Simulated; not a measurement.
# CH₃ (doublet): correlated methods under varied settings at a displaced geometry (v1)

What do other methods and options give for CH₃ (doublet) at this geometry, and how long do they take?

The runs use an electronic-structure code, Gaussian basis; the settings change from run to run.

15 further runs of the same task are left out: 5 that didn't finish, 10 set aside as unsound or not needed. Runs told in other sessions of the task aren't counted.

**1. What is computed**

The geometry is a PBE0/def2-TZVP stationary point (not a proven minimum) with its atoms shifted at random (size 0.040 Å).

4 atoms, charge 0, spin multiplicity 2.

Atoms are counted from 1 here; the program's logs count them from 0.

Bond lengths: C1–H2 1.079 Å, C1–H3 1.096 Å, C1–H4 1.125 Å. Angles: H2–C1–H3 117.5°, H2–C1–H4 121.1°, H3–C1–H4 121.2°.

Coordinates:

| atom | x (Å) | y (Å) | z (Å) |
| --- | --- | --- | --- |
| C1 | 0.0006 | -0.0005 | 0.0060 |
| H2 | 1.0797 | -0.0026 | -0.0055 |
| H3 | -0.5044 | 0.9709 | -0.0505 |
| H4 | -0.5828 | -0.9624 | -0.0149 |

**2. NEVPT4(SD)(1,4)/6-31G***

Input file in.yaml:

```yaml
crystal:
  periodic: [false, false, false]
  atoms:
    - {symbol: C, position_ang: [0.000627, -0.000495, 0.005959]}
    - {symbol: H, position_ang: [1.079725, -0.002611, -0.005515]}
    - {symbol: H, position_ang: [-0.504355, 0.970904, -0.050541]}
    - {symbol: H, position_ang: [-0.582837, -0.962397, -0.014950]}
basis:
  gaussian: {orbitals: "6-31G*"}
magnetization: {spin_polarized: false, initial_magnetization: 1}
hamiltonian: {pseudopotentials: {relativity: none}}
correlation: {method: fic_nevpt4_sd, electrons: outside_noble_gas, active_space: {window: {electrons: 1, orbitals: 4}}}
```

Run with:

```bash
$ dft run in.yaml --threads 1 --pin off --events-out ev --progress --plain --max-ram 2393MiB
```

What it wrote:

```text
Functional definition: HF
  name "HF"
  cite "Fock, Z. Phys. 61, 126 (1930) doi:10.1007/BF01340294"
  parent pbe
  exchange = exact_x
  correlation = 0
239 factors; integrals over basis functions are off by at most 8.4e-4 eV
mean field evaluation 1: about -1075.8581 eV, gradient 1.2e1 eV
mean field evaluation 2: about -1075.8579 eV, gradient 1.2e1 eV
mean field evaluation 4: about -1076.2643 eV, gradient 9.9e-1 eV
mean field evaluation 8: about -1076.2669 eV, gradient 1.3e-6 eV
mean field -1076.26691787 eV, -39.5520797119 hartree, gradient 2.1e-6 eV, S^2 0.750000; 0 other end points of the search recorded, 0 dependent functions left out
reference -1076.26691787 eV, -39.5520797119 hartree; 5, 4 occupied and 16, 17 virtual orbitals, 239 factors
state -1076.26691787 eV, -39.5520797119 hartree
state -1076.26691787 eV, -39.5520797119 hartree; corrected -1079.95699679 eV, -39.6876876109 hartree
WARN: 3 active orbitals are nearly empty or full. The corrections depend on them more than the energy does, and are more stable in an active space without them
Total energy: -1079.95699679 eV, -39.6876876109 hartree
```

Run time: 0.24 s. Hardware: 1 thread of Arm Neoverse V1, shared host.

From the report: 4 determinants; active occupations 1.00, 0.00, 0.00, 0.00. The report marks this result as in doubt.

**3. HF (ROHF)/6-31G**

Input file in.yaml:

```yaml
crystal:
  periodic: [false, false, false]
  atoms:
    - {symbol: C, position_ang: [0.000627, -0.000495, 0.005959]}
    - {symbol: H, position_ang: [1.079725, -0.002611, -0.005515]}
    - {symbol: H, position_ang: [-0.504355, 0.970904, -0.050541]}
    - {symbol: H, position_ang: [-0.582837, -0.962397, -0.014950]}
basis:
  gaussian: {orbitals: 6-31G}
magnetization: {spin_polarized: false, initial_magnetization: 1}
hamiltonian: {xc: hf}
output: {orbitals: {seedname: orbitals}}
```

The command is unchanged.

What it wrote:

```text
Functional definition: HF
  name "HF"
  cite "Fock, Z. Phys. 61, 126 (1930) doi:10.1007/BF01340294"
  parent pbe
  exchange = exact_x
  correlation = 0
223 factors; integrals over basis functions are off by at most 2.9e-4 eV
mean field evaluation 1: about -1075.6039 eV, gradient 1.1e1 eV
mean field evaluation 2: about -1075.6009 eV, gradient 1.1e1 eV
mean field evaluation 4: about -1075.9574 eV, gradient 8.8e-1 eV
mean field evaluation 8: about -1075.9595 eV, gradient 2.3e-5 eV
mean field -1075.95950126 eV, -39.5407823597 hartree, gradient 2.3e-5 eV, S^2 0.750000; 0 other end points of the search recorded, 0 dependent functions left out
reference -1075.95950126 eV, -39.5407823597 hartree; 5, 4 occupied and 10, 11 virtual orbitals, 223 factors
Total energy: -1075.95950126 eV, -39.5407823597 hartree
```

Wall time 0.06 s (1 thread of Arm Neoverse V1, shared host).

**4. CCSD(T) on UHF/6-31G**

Edit in.yaml of step 3 so:

```diff
@@ -9,4 +9,5 @@
   gaussian: {orbitals: 6-31G}
-magnetization: {spin_polarized: false, initial_magnetization: 1}
-hamiltonian: {xc: hf}
-output: {orbitals: {seedname: orbitals}}
+magnetization: {spin_polarized: true, initial_magnetization: 1}
+correlation: {method: ccsd_t, electrons: valence, diis_vectors: 2}
+scf: {omitted_lower_state_checks: [cluster_reference]}
+output: {forces: true}
```

Launched as before.

What it wrote, cut to the lines that bear on the results:

```text
Functional definition: HF
  name "HF"
  cite "Fock, Z. Phys. 61, 126 (1930) doi:10.1007/BF01340294"
  parent pbe
[...]
223 factors; integrals over basis functions are off by at most 2.9e-4 eV
[...]
mean field -1076.04951850 eV, -39.5440904323 hartree, gradient 2.6e-6 eV, S^2 0.763308; 0 other end points of the search recorded, 0 dependent functions left out
1 core orbitals not correlated: weight in the atoms' cores, before any rotation towards them, 1.000 or more for the frozen orbitals, at most 0.000 for the correlated occupied ones
reference -1076.04951850 eV, -39.5440904323 hartree; 4, 3 occupied and 10, 11 virtual orbitals, 223 factors
second order -2.08220654 eV of doubles, -0.00000000 eV of singles
cycle   1  -2.42483903 eV  change   -3.4e-1 eV  update   3.9e-2
[...]
cycle  11  -2.58820898 eV  change    2.2e-7 eV  update   1.6e-6
perturbative correction -0.02999022 eV, -0.0011021204 hartree
[...]
Total energy: -1078.66771771 eV, -39.6403074785 hartree
Atom 0 at     0.000627    -0.000495     0.005959 Å, force    -0.915492    -0.545590    -0.088980 eV/Å
Atom 1 at     1.079725    -0.002611    -0.005515 Å, force     0.421023    -0.192694     0.022663 eV/Å
Atom 2 at    -0.504355     0.970904    -0.050541 Å, force    -0.094665    -0.265530     0.031068 eV/Å
Atom 3 at    -0.582837    -0.962397    -0.014950 Å, force     0.589133     1.003813     0.035250 eV/Å
Dipole moment:     0.004152     0.003306    -0.013730 e Å
Checks for a lower state left out: cluster_reference
```

Run time: 0.3 s. Hardware: 1 thread of Arm Neoverse V1, shared host.

From the report: ⟨S²⟩ of the determinant 0.763 (pure doublet: 0.75); correlation -2.6182 eV; T1 0.006; largest double amplitude 0.05.

**5. BCCD(T) on ROHF/def2-SVP**

Input file in.yaml:

```yaml
crystal:
  periodic: [false, false, false]
  atoms:
    - {symbol: C, position_ang: [0.000627, -0.000495, 0.005959]}
    - {symbol: H, position_ang: [1.079725, -0.002611, -0.005515]}
    - {symbol: H, position_ang: [-0.504355, 0.970904, -0.050541]}
    - {symbol: H, position_ang: [-0.582837, -0.962397, -0.014950]}
basis:
  gaussian: {orbitals: def2-SVP}
magnetization: {spin_polarized: false, initial_magnetization: 1}
correlation: {method: bccd_t, electrons: valence}
scf: {lower_state_search: off}
output: {forces: true}
```

The command is unchanged.

What it wrote, cut to the lines that bear on the results:

```text
Functional definition: HF
  name "HF"
  cite "Fock, Z. Phys. 61, 126 (1930) doi:10.1007/BF01340294"
  parent pbe
[...]
302 factors; integrals over basis functions are off by at most 1.8e-3 eV
[...]
mean field -1075.58682604 eV, -39.5270867981 hartree, gradient 1.3e-6 eV, S^2 0.750000; 0 other end points of the search recorded, 0 dependent functions left out
1 core orbitals not correlated: weight in the atoms' cores, before any rotation towards them, 1.000 or more for the frozen orbitals, at most 0.000 for the correlated occupied ones
reference -1075.58682604 eV, -39.5270867981 hartree; 4, 3 occupied and 24, 25 virtual orbitals, 302 factors
second order -3.50038073 eV of doubles, -0.06448777 eV of singles
cycle   1  -4.03065950 eV  change   -4.6e-1 eV  update   4.0e-2
[...]
cycle   9  -4.17162804 eV  change   -5.2e-6 eV  update   3.5e-6
perturbative correction -0.07585413 eV, -0.0027875877 hartree
[...]
Total energy: -1079.83430821 eV, -39.6831788887 hartree
Atom 0 at     0.000627    -0.000495     0.005959 Å, force    -0.981065    -0.594504    -0.065532 eV/Å
Atom 1 at     1.079725    -0.002611    -0.005515 Å, force     0.470216    -0.179045     0.014151 eV/Å
Atom 2 at    -0.504355     0.970904    -0.050541 Å, force    -0.088456    -0.240187     0.022699 eV/Å
Atom 3 at    -0.582837    -0.962397    -0.014950 Å, force     0.599305     1.013735     0.028683 eV/Å
Dipole moment:     0.002516     0.001931    -0.012751 e Å
Checks for a lower state left out: starts, cluster_reference, orbital_swaps, neighbouring_geometries, increment
```

Run time: 0.93 s. Hardware: 1 thread of Arm Neoverse V1, shared host.

From the report: correlation -4.2475 eV; largest double amplitude 0.03.

**6. NEVPT4(SD)(3,9)/6-31G**

Edit in.yaml of step 5 so:

```diff
@@ -8,6 +8,4 @@
 basis:
-  gaussian: {orbitals: def2-SVP}
+  gaussian: {orbitals: 6-31G}
 magnetization: {spin_polarized: false, initial_magnetization: 1}
-correlation: {method: bccd_t, electrons: valence}
-scf: {lower_state_search: off}
-output: {forces: true}
+correlation: {method: fic_nevpt4_sd, electrons: outside_noble_gas, active_space: {window: {electrons: 3, orbitals: 9}}}
```

The command is unchanged.

What it wrote, cut to the lines that bear on the results:

```text
Functional definition: HF
  name "HF"
  cite "Fock, Z. Phys. 61, 126 (1930) doi:10.1007/BF01340294"
  parent pbe
[...]
223 factors; integrals over basis functions are off by at most 2.9e-4 eV
[...]
mean field -1075.95950126 eV, -39.5407823597 hartree, gradient 2.9e-6 eV, S^2 0.750000; 0 other end points of the search recorded, 0 dependent functions left out
reference -1075.95950126 eV, -39.5407823597 hartree; 5, 4 occupied and 10, 11 virtual orbitals, 223 factors
state -1076.74377990 eV, -39.5696040682 hartree
state -1076.74377990 eV, -39.5696040682 hartree; corrected -1078.59532974 eV, -39.6376472699 hartree
state -1076.72177510 eV, -39.5687954068 hartree
state -1076.72177510 eV, -39.5687954068 hartree; corrected -1078.59131144 eV, -39.6374995999 hartree
state -1076.74377990 eV, -39.5696040682 hartree; corrected -1078.59532974 eV, -39.6376472699 hartree
WARN: 2 active orbitals are nearly empty or full. The corrections depend on them more than the energy does, and are more stable in an active space without them
Total energy: -1078.59532974 eV, -39.6376472699 hartree
```

It took 3.4 s on 1 thread of Arm Neoverse V1, shared host; peak memory 0.39 GiB.

From the report: 324 determinants; active occupations 1.97, 1.00, 0.02, 0.00, 0.00, 0.00, 0.00, 0.00, 0.00. The report marks this result as in doubt.

**7. CISD/pcseg-2**

Edit in.yaml of step 6 so:

```diff
@@ -8,4 +8,4 @@
 basis:
-  gaussian: {orbitals: 6-31G}
+  gaussian: {orbitals: pcseg-2}
 magnetization: {spin_polarized: false, initial_magnetization: 1}
-correlation: {method: fic_nevpt4_sd, electrons: outside_noble_gas, active_space: {window: {electrons: 3, orbitals: 9}}}
+correlation: {active_space: {ras: {orbitals: [4, 1, 67], electrons: 9, max_holes: 2, max_particles: 2}, fixed_orbitals: true}}
```

The command is unchanged.

What it wrote:

```text
Functional definition: HF
  name "HF"
  cite "Fock, Z. Phys. 61, 126 (1930) doi:10.1007/BF01340294"
  parent pbe
  exchange = exact_x
  correlation = 0
405 factors; integrals over basis functions are off by at most 1.2e-3 eV
mean field evaluation 1: about -1076.1113 eV, gradient 1.5e1 eV
mean field evaluation 2: about -1076.1131 eV, gradient 1.5e1 eV
mean field evaluation 4: about -1076.7350 eV, gradient 1.5e0 eV
mean field evaluation 8: about -1076.7420 eV, gradient 5.7e-4 eV
mean field -1076.74198029 eV, -39.5695379337 hartree, gradient 3.3e-6 eV, S^2 0.750000; 0 other end points of the search recorded, 0 dependent functions left out
reference -1076.74198029 eV, -39.5695379337 hartree; 5, 4 occupied and 67, 68 virtual orbitals, 405 factors
state -1081.65179510 eV, -39.7499702999 hartree
Total energy: -1081.65179510 eV, -39.7499702999 hartree
```

Wall time 8 s (1 thread of Arm Neoverse V1, shared host); peak memory 0.32 GiB.

From the report: 189,816 determinants.

**8. All runs side by side**

Where basis and cores are those of an earlier FCI/6-31G run (-1078.6764 eV), and the records show the same count of frozen orbitals and kind of state, the miss against it is given; a blank cell means that this couldn't be shown. † marks a result that the program doubts.

| level | correlated | functions | energy (eV) | from FCI (meV) | time |
| --- | --- | --- | --- | --- | --- |
| NEVPT4(SD)(1,4)/6-31G* † | outside noble gas | 21 | -1079.9570 |  | 0.24 s |
| HF (ROHF)/6-31G |  | 15 | -1075.9595 | 2716.9 | 0.06 s |
| CCSD(T) on UHF/6-31G | valence | 15 | -1078.6677 | 8.6 | 0.3 s |
| BCCD(T) on ROHF/def2-SVP | valence | 29 | -1079.8343 |  | 0.93 s |
| NEVPT4(SD)(3,9)/6-31G † | outside noble gas | 15 | -1078.5953 | 81.0 | 3.4 s |
| CISD/pcseg-2 | all | 72 | -1081.6518 |  | 8 s |

**9. Results**

```
quantity                    value
    runs                        6
quickest  HF (ROHF)/6-31G, 0.06 s
 slowest        CISD/pcseg-2, 8 s
```

In words: Total energies in different bases, with other cores or another treatment of relativity can't be set against each other. CISD/pcseg-2 took 134 times as long as HF (ROHF)/6-31G; the jobs differ in more than the method. Among the correlated runs with a miss given, it spans +9 to +81 meV. Hartree-Fock, CASSCF and CASCI lack dynamic correlation by design.
